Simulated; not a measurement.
## Computed properties of Ba

Ba:
```xyz
1
Lattice="-2.4383 2.4383 2.4383 2.4383 -2.4383 2.4383 2.4383 2.4383 -2.4383" Properties=species:S:1:pos:R:3 pbc="T T T"
Ba     0.0000     0.0000     0.0000
```

Space group Im-3m (No. 229), bcc (W type); conventional cell a = 4.877 Å, b = 4.877 Å, c = 4.877 Å, α = 90.00°, β = 90.00°, γ = 90.00°.

Method: plane-wave PAW PBEsol. Structure relaxed to zero pressure with the same functional. Other levels are named where they apply.

### Cell and energy

- Volume per atom: 57.99 Å³
- Density: 3.93 g/cm³

### Electronic structure

* **Electronic character**: metallic (no gap)
* **Density of states at the Fermi level**: 1.2 states/eV per atom (mean over ±0.08 eV)

Measured values beside these (the calculation is for a static lattice, so differences also hold thermal and zero-point effects unless the basis says static lattice):

| quantity | measured | PBEsol | basis and source |
|---|---|---|---|
| a (Å) | 4.995 | 4.877 | static lattice; 0 K; as given in Gábor I. Csonka, John P. Perdew, Adrienn Ruzsinszky et al., Physical Review B (2009), arXiv:0903.4037 |

The cell was relaxed with PBEsol under the symmetry of its start. Scalar-relativistic: spin–orbit coupling is off unless named, which matters more the heavier the elements.

Potentials: the earlier of the program's two PAW sets. The files were generated under PBE; for other functionals the program regenerates the frozen cores, and for LDA and PBEsol the local potential too.
